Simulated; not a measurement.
YGa₂ in space group P6/mmm (No. 191; Ga on 2d, Y on 1a), plane-wave PAW PBEsol, all energies at zero smearing, with the estimated change up to a 700 eV cutoff added, with one set of potentials and settings (totals compare only within such a set). Cell of 3 atoms (2 Ga, 1 Y): -11283.638 eV.

```json
[
 {"element": "Ga", "reference phase": "Cmce, 4 atoms in the cell", "E (eV/atom)": "-3743.2031"},
 {"element": "Y", "reference phase": "P6_3/mmc, 2 atoms in the cell", "E (eV/atom)": "-3795.0735"}
]
```

Formation energy per atom, worked out: (-11283.638 − 2×(-3743.2031) − 1×(-3795.0735))/3 = -0.719 eV/atom (-69 kJ per mol of atoms), at 0 K, without zero-point energy or fitted corrections.

Measured, for comparison: ΔH_f (eV/atom) -0.71 [room temperature; 298 K; as given in Amanda Wang, Ryan Kingsbury, Matthew McDermott et al., Scientific Reports (2021), doi:10.1038/s41598-021-94550-5] against -0.72. The calculation is for a static lattice.

The workflow started from an entry of the Crystallography Open Database (COD). Whether it is the stable phase at ambient conditions was not checked. The PBEsol relaxation kept the symmetry of its start; its stability against distortions is not shown here. The run is not spin-polarised. The references are the lowest solids computed at this level, not always the standard phases.

Potentials: the later of the program's two PAW sets.
